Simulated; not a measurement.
# The cluster Al2Si: reading failed and doubtful runs

2 inputs were typed for the cluster Al2Si. Each is run as it stands; the log then has to tell whether the result can be used.

Computed with an electronic-structure code, Gaussian basis. Level: the settings change from run to run.

### 1 The geometry

The geometry comes from an earlier relaxation with B3LYP-D4 in a triple-zeta def2 set; it is a stationary point.

3 atoms, charge 0, spin multiplicity 1.

Atoms are counted from 1 here; the program's logs count them from 0.

Bond lengths: Al1–Si3 2.370 Å, Al2–Si3 2.370 Å. Angles: Al1–Si3–Al2 63.7°.

### 2 Try 1

Contents of in.yaml:

```yaml
crystal:
  periodic: [false, false, false]
  atoms:
    - {symbol: Al, position_ang: [0.744853, 0.673585, -1.003272]}
    - {symbol: Al, position_ang: [-1.379306, 0.231696, 0.242727]}
    - {symbol: Si, position_ang: [0.634453, -0.905281, 0.760554]}
basis:
  gaussian: {orbitals: pcseg-2}
hamiltonian: {xc: {name: B3LYP}}
kpoints: {mp_grid: {grid: [2, 2, 2]}}
output: {forces: true}
```

Run with:

```sh
$ dft run in.yaml --threads 4 --pin off --events-out ev --progress --plain --max-ram 3916MiB
```

Log:

```text
Error: invalid value for `basis.gaussian`: such a run doesn't read kpoints; remove what it names
```

Wall time 0.05 s (4 threads of Arm Neoverse V2, shared host).

**Diagnosis.** The program refused the input. The input holds a key that doesn't belong there. 

### 3 Try 2

Contents of in.yaml:

```yaml
crystal:
  periodic: [false, false, false]
  atoms:
    - {symbol: Al, position_ang: [0.756671, 0.691919, -1.002933]}
    - {symbol: Al, position_ang: [-1.335319, 0.257002, 0.260318]}
    - {symbol: Si, position_ang: [0.597229, -0.909463, 0.745349]}
basis:
  gaussian: {orbitals: x2c-TZVPPall}
hamiltonian: {xc: {name: HF}}
correlation: {method: mp2, frozen_orbitals: {Al: 0}}
scf: {lower_state_search: off}
output: {forces: true}
```

Same command.

Log:

```text
Functional definition: HF
  name "HF"
  cite "Fock, Z. Phys. 61, 126 (1930) doi:10.1007/BF01340294"
  parent pbe
  exchange = exact_x
  correlation = 0
these checks for a lower state are left out or cut short: starts, cluster_reference, orbital_swaps, neighbouring_geometries, increment
Error: "frozen_orbitals" has no count for Si
```

It took 0.05 s on 4 threads of Arm Neoverse V2, shared host.

Diagnosis: The program refused the input. Frozen orbitals are typed for one element alone, and the program wants a count for each. Its coordinates are also moved off the relaxed structure. Fix: leave frozen_orbitals out, or give every element a count that its core really has.

### 4 Summary

```tsv
try	level	ended	cause	time
1	B3LYP/pcseg-2	refused	the input holds a key that doesn't belong there	0.05 s
2	MP2/x2c-TZVPPall	refused	frozen orbitals are typed for one element alone, and the program wants a count for each	0.05 s
```

2 refused. A refusal costs next to no computing time.
